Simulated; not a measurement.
**PF₂ (doublet): one geometry, many settings**

What do other methods and options give for PF₂ (doublet) at this geometry, and how long do they take?

Computed with an electronic-structure code, Gaussian basis. Level: the settings change from run to run.

20 further runs of the same task are left out: 11 that didn't finish, 9 set aside as unsound or not needed.

### 1 The geometry

The geometry is a PBE0/def2-TZVP stationary point (not a proven minimum).

3 atoms, charge 0, spin multiplicity 2.

Atoms are counted from 1 here; the program's logs count them from 0.

Bond lengths: F1–P2 1.584 Å, P2–F3 1.584 Å. Angles: F1–P2–F3 98.7°.

### 2 MP2 on UHF/cc-pVDZ

in.yaml

```yaml
crystal:
  periodic: [false, false, false]
  atoms:
    - {symbol: F, position_ang: [0.000000, -0.463276, 1.202212]}
    - {symbol: P, position_ang: [0.000000, 0.568321, 0.000000]}
    - {symbol: F, position_ang: [0.000000, -0.463276, -1.202212]}
basis:
  gaussian: {orbitals: cc-pVDZ}
magnetization: {spin_polarized: true, initial_magnetization: 1}
correlation: {method: mp2, electrons: outside_noble_gas}
```

Command:

```console
dft run in.yaml --threads 1 --pin off --events-out ev --progress --plain --max-ram 2393MiB
```

Log:

```text
Functional definition: HF
  name "HF"
  cite "Fock, Z. Phys. 61, 126 (1930) doi:10.1007/BF01340294"
  parent pbe
  exchange = exact_x
  correlation = 0
452 factors; integrals over basis functions are off by at most 5.1e-4 eV
mean field evaluation 1: about -14682.6065 eV, gradient 2.0e1 eV
mean field evaluation 2: about -14682.6501 eV, gradient 2.0e1 eV
mean field evaluation 4: about -14684.2855 eV, gradient 1.8e0 eV
mean field evaluation 8: about -14684.3312 eV, gradient 2.7e-1 eV
mean field evaluation 16: about -14684.3327 eV, gradient 1.6e-6 eV
mean field -14684.33265922 eV, -539.6392718281 hartree, gradient 1.6e-6 eV, S^2 0.772826; 0 other end points of the search recorded, 0 dependent functions left out
7 core orbitals not correlated: weight in the atoms' cores, before any rotation towards them, 1.000 or more for the frozen orbitals, at most 0.000 for the correlated occupied ones
reference -14684.33265922 eV, -539.6392718281 hartree; 10, 9 occupied and 29, 30 virtual orbitals, 452 factors
second order -12.64316207 eV of doubles, -0.00000000 eV of singles
Total energy: -14696.97582129 eV, -540.1038994644 hartree
```

Run time: 1.2 s. Hardware: 1 thread of Intel Xeon at 2.50GHz, shared host.

From the report: ⟨S²⟩ of the determinant 0.773 (pure doublet: 0.75).

### 3 BCCD(T)/cc-pVDZ

in.yaml, as its differences from that of step 2:

```diff
@@ -7,4 +7,5 @@
 basis:
-  gaussian: {orbitals: cc-pVDZ}
+  gaussian: {orbitals: cc-pVDZ, point_charges: [{charge: -0.50, position_ang: [4.149, -0.441, 0.984]}]}
 magnetization: {spin_polarized: true, initial_magnetization: 1}
-correlation: {method: mp2, electrons: outside_noble_gas}
+hamiltonian: {xc: {name: PBE}}
+correlation: {method: bccd_t, electrons: valence, diis_vectors: 2}
```

The command is unchanged.

Log:

```text
Functional definition: PBE
  name "PBE"
  cite "Perdew, Burke & Ernzerhof, Phys. Rev. Lett. 77, 3865 (1996) doi:10.1103/PhysRevLett.77.3865"
  parent pbe
  parameter kappa = 0.804
  parameter beta = 0.06672455060314922
  exchange = pbe_x(kappa = kappa, mu = beta*pi^2/3)
  correlation = pbe_c(beta = beta)
452 factors; integrals over basis functions are off by at most 5.1e-4 eV
mean field evaluation 1: about -14711.4372 eV, gradient 2.5e1 eV
mean field evaluation 2: about -14711.4386 eV, gradient 2.5e1 eV
mean field evaluation 4: about -14713.2521 eV, gradient 2.8e0 eV
mean field evaluation 8: about -14713.3005 eV, gradient 9.3e-2 eV
mean field evaluation 16: about -14713.3005 eV, gradient 4.1e-6 eV
mean field -14713.30049085 eV, -540.7038200056 hartree, gradient 4.1e-6 eV, S^2 0.753295; 0 other end points of the search recorded, 0 dependent functions left out
7 core orbitals not correlated: weight in the atoms' cores, before any rotation towards them, 1.000 or more for the frozen orbitals, at most 0.000 for the correlated occupied ones
reference -14683.38091904 eV, -539.6042960216 hartree; 10, 9 occupied and 29, 30 virtual orbitals, 452 factors
second order -13.55324622 eV of doubles, -0.72239152 eV of singles
cycle   1  -13.35288117 eV  change    8.8e-1 eV  update   1.3e-1
cycle   2  -13.77552434 eV  change   -4.2e-1 eV  update   6.1e-2
cycle   3  -13.87712670 eV  change   -1.0e-1 eV  update   1.0e-2
cycle   4  -13.88081230 eV  change   -3.7e-3 eV  update   3.8e-3
cycle   5  -13.89005272 eV  change   -9.2e-3 eV  update   1.7e-3
cycle   6  -13.88704436 eV  change    3.0e-3 eV  update   7.1e-4
cycle   7  -13.88739800 eV  change   -3.5e-4 eV  update   4.0e-4
cycle   8  -13.88707279 eV  change    3.3e-4 eV  update   1.4e-4
cycle   9  -13.88686157 eV  change    2.1e-4 eV  update   6.2e-5
cycle  10  -13.88682546 eV  change    3.6e-5 eV  update   2.8e-5
cycle  11  -13.88680824 eV  change    1.7e-5 eV  update   1.4e-5
perturbative correction -0.29976874 eV, -0.0110162981 hartree
Total energy: -14697.56749602 eV, -540.1256431097 hartree
```

Run time: 6.5 s. Hardware: 1 thread of Intel Xeon at 2.50GHz, shared host.

From the report: ⟨S²⟩ of the determinant 0.753 (pure doublet: 0.75); correlation -14.1866 eV; largest double amplitude 0.07.

### 4 CCSD(T) on ROHF/cc-pVDZ

in.yaml

```yaml
crystal:
  periodic: [false, false, false]
  atoms:
    - {symbol: F, position_ang: [0.000000, -0.463276, 1.202212]}
    - {symbol: P, position_ang: [0.000000, 0.568321, 0.000000]}
    - {symbol: F, position_ang: [0.000000, -0.463276, -1.202212]}
basis:
  gaussian: {orbitals: cc-pVDZ, fitting: {mean_field: def2-universal-jkfit}}
magnetization: {spin_polarized: false, initial_magnetization: 1}
correlation: {method: ccsd_t, electrons: outside_noble_gas}
output: {forces: true}
```

Same command.

Log:

```text
Functional definition: HF
  name "HF"
  cite "Fock, Z. Phys. 61, 126 (1930) doi:10.1007/BF01340294"
  parent pbe
  exchange = exact_x
  correlation = 0
282 factors; integrals over basis functions are off by at most 1.8e-1 eV
mean field evaluation 1: about -14682.6161 eV, gradient 2.8e1 eV
mean field evaluation 2: about -14683.6544 eV, gradient 1.8e1 eV
mean field evaluation 4: about -14684.1728 eV, gradient 4.9e-1 eV
mean field evaluation 8: about -14682.6158 eV, gradient 2.8e1 eV
mean field -14684.17428952 eV, -539.6334518491 hartree, gradient 7.2e-7 eV, S^2 0.750000; 0 other end points of the search recorded, 0 dependent functions left out
mean field evaluation 16: about -14684.2876 eV, gradient 1.8e0 eV
7 core orbitals not correlated: weight in the atoms' cores, before any rotation towards them, 1.000 or more for the frozen orbitals, at most 0.000 for the correlated occupied ones
reference -14684.17428952 eV, -539.6334518491 hartree; 10, 9 occupied and 29, 30 virtual orbitals, 282 factors
second order -12.74710769 eV of doubles, -0.07983538 eV of singles
cycle   1  -12.81122316 eV  change    1.8e-2 eV  update   9.2e-2
cycle   2  -13.12320369 eV  change   -3.1e-1 eV  update   2.7e-2
cycle   3  -13.20996282 eV  change   -8.7e-2 eV  update   1.6e-2
cycle   4  -13.20491278 eV  change    5.1e-3 eV  update   4.0e-3
cycle   5  -13.20378562 eV  change    1.1e-3 eV  update   1.8e-3
cycle   6  -13.20420437 eV  change   -4.2e-4 eV  update   5.1e-4
cycle   7  -13.20406385 eV  change    1.4e-4 eV  update   1.6e-4
cycle   8  -13.20404334 eV  change    2.1e-5 eV  update   5.2e-5
cycle   9  -13.20406575 eV  change   -2.2e-5 eV  update   1.6e-5
cycle  10  -13.20406527 eV  change    4.8e-7 eV  update   5.2e-6
cycle  11  -13.20406796 eV  change   -2.7e-6 eV  update   1.7e-6
cycle  12  -13.20406852 eV  change   -5.5e-7 eV  update   6.2e-7
perturbative correction -0.25779757 eV, -0.0094738859 hartree
the calculation of the forces begins
Total energy: -14697.63615561 eV, -540.1281663030 hartree
Atom 0 at     0.000000    -0.463276     1.202212 Å, force    -0.000000    -1.334362     1.618042 eV/Å
Atom 1 at     0.000000     0.568321     0.000000 Å, force     0.000000     2.668723     0.000000 eV/Å
Atom 2 at     0.000000    -0.463276    -1.202212 Å, force    -0.000000    -1.334362    -1.618042 eV/Å
Dipole moment:     0.000000     0.257975     0.000000 e Å
```

Run time: 14 s. Hardware: 1 thread of Intel Xeon at 2.50GHz, shared host.

From the report: correlation -13.4619 eV; T1 0.018; largest double amplitude 0.07.

### 5 CASSCF(5,5)/cc-pVDZ

in.yaml

```yaml
crystal:
  periodic: [false, false, false]
  atoms:
    - {symbol: F, position_ang: [0.000000, -0.463276, 1.202212]}
    - {symbol: P, position_ang: [0.000000, 0.568321, 0.000000]}
    - {symbol: F, position_ang: [0.000000, -0.463276, -1.202212]}
basis:
  gaussian: {orbitals: cc-pVDZ}
magnetization: {spin_polarized: false, initial_magnetization: 1}
correlation: {active_space: {window: {electrons: 5, orbitals: 5}}}
accuracy: high
scf: {lower_state_search: full}
```

The command is unchanged.

Log:

```text
Functional definition: HF
  name "HF"
  cite "Fock, Z. Phys. 61, 126 (1930) doi:10.1007/BF01340294"
  parent pbe
  exchange = exact_x
  correlation = 0
922 factors; integrals over basis functions are off by at most 2.8e-9 eV
mean field evaluation 1: about -14682.5628 eV, gradient 2.8e1 eV
mean field evaluation 2: about -14682.6057 eV, gradient 2.8e1 eV
mean field evaluation 4: about -14684.1586 eV, gradient 2.0e0 eV
mean field evaluation 8: about -14684.1776 eV, gradient 1.2e-1 eV
mean field evaluation 16: about -14684.1777 eV, gradient 2.1e-8 eV
mean field evaluation 32: about -14622.8144 eV, gradient 7.9e1 eV
mean field evaluation 64: about -14684.1774 eV, gradient 2.0e-1 eV
mean field evaluation 96: about -14684.0094 eV, gradient 3.7e0 eV
mean field evaluation 128: about -14630.3174 eV, gradient 1.6e2 eV
mean field evaluation 160: about -14684.1777 eV, gradient 1.7e-5 eV
mean field -14684.17766373 eV, -539.6335758491 hartree, gradient 2.1e-8 eV, S^2 0.750000; 7 other end points of the search recorded, 0 dependent functions left out
reference -14684.17766373 eV, -539.6335758491 hartree; 17, 16 occupied and 29, 30 virtual orbitals, 922 factors
state -14685.21407903 eV, -539.6716634088 hartree
Total energy: -14685.21407903 eV, -539.6716634088 hartree
```

Wall time 17 s (1 thread of Intel Xeon at 2.50GHz, shared host).

From the report: 100 determinants; active occupations 1.98, 1.98, 1.00, 0.02, 0.01.

### 6 CCSD on UHF/cc-pVDZ

in.yaml

```yaml
crystal:
  periodic: [false, false, false]
  atoms:
    - {symbol: F, position_ang: [0.000000, -0.463276, 1.202212]}
    - {symbol: P, position_ang: [0.000000, 0.568321, 0.000000]}
    - {symbol: F, position_ang: [0.000000, -0.463276, -1.202212]}
basis:
  gaussian: {orbitals: cc-pVDZ, fitting: {mean_field: def2-universal-jkfit}}
magnetization: {spin_polarized: true, initial_magnetization: 1}
hamiltonian: {pseudopotentials: {relativity: scalar}}
correlation: {method: ccsd, electrons: outside_noble_gas}
accuracy: high
```

Same command.

Log:

```text
Functional definition: HF
  name "HF"
  cite "Fock, Z. Phys. 61, 126 (1930) doi:10.1007/BF01340294"
  parent pbe
  exchange = exact_x
  correlation = 0
282 factors; integrals over basis functions are off by at most 1.8e-1 eV
mean field evaluation 1: about -14706.8958 eV, gradient 2.0e1 eV
mean field evaluation 2: about -14708.0811 eV, gradient 1.2e1 eV
mean field evaluation 4: about -14708.5637 eV, gradient 7.0e-1 eV
mean field evaluation 8: about -14706.8955 eV, gradient 2.0e1 eV
mean field -14708.57298409 eV, -540.5300873366 hartree, gradient 3.0e-8 eV, S^2 0.772588; 0 other end points of the search recorded, 0 dependent functions left out
7 core orbitals not correlated: weight in the atoms' cores, before any rotation towards them, 1.000 or more for the frozen orbitals, at most 0.000 for the correlated occupied ones
reference -14708.57298409 eV, -540.5300873366 hartree; 10, 9 occupied and 29, 30 virtual orbitals, 282 factors
second order -12.65021663 eV of doubles, -0.00000000 eV of singles
cycle   1  -12.63590915 eV  change    1.4e-2 eV  update   9.2e-2
cycle   2  -12.95770771 eV  change   -3.2e-1 eV  update   3.0e-2
cycle   3  -13.06294637 eV  change   -1.1e-1 eV  update   1.8e-2
cycle   4  -13.05645853 eV  change    6.5e-3 eV  update   5.0e-3
cycle   5  -13.05520944 eV  change    1.2e-3 eV  update   2.1e-3
cycle   6  -13.05623666 eV  change   -1.0e-3 eV  update   6.3e-4
cycle   7  -13.05619057 eV  change    4.6e-5 eV  update   2.0e-4
cycle   8  -13.05617828 eV  change    1.2e-5 eV  update   7.1e-5
cycle   9  -13.05620832 eV  change   -3.0e-5 eV  update   2.4e-5
cycle  10  -13.05620909 eV  change   -7.7e-7 eV  update   7.9e-6
cycle  11  -13.05621379 eV  change   -4.7e-6 eV  update   3.3e-6
cycle  12  -13.05621447 eV  change   -6.8e-7 eV  update   9.1e-7
cycle  13  -13.05621431 eV  change    1.6e-7 eV  update   3.8e-7
cycle  14  -13.05621437 eV  change   -6.3e-8 eV  update   1.2e-7
cycle  15  -13.05621432 eV  change    4.6e-8 eV  update   4.8e-8
cycle  16  -13.05621433 eV  change   -4.4e-9 eV  update   2.4e-8
cycle  17  -13.05621435 eV  change   -2.6e-8 eV  update   5.9e-8
cycle  18  -13.05621434 eV  change    1.1e-8 eV  update   1.8e-8
cycle  19  -13.05621434 eV  change   5.3e-10 eV  update   5.0e-9
cycle  20  -13.05621434 eV  change   6.2e-10 eV  update   1.8e-9
Total energy: -14721.62919843 eV, -541.0098943638 hartree
Relativity: scalar
```

Wall time 2.9 s (1 thread of Intel Xeon at 2.50GHz, shared host).

From the report: ⟨S²⟩ of the determinant 0.773 (pure doublet: 0.75); correlation -13.0562 eV; T1 0.017; largest double amplitude 0.06.

(Continued in part 2 of 2.)
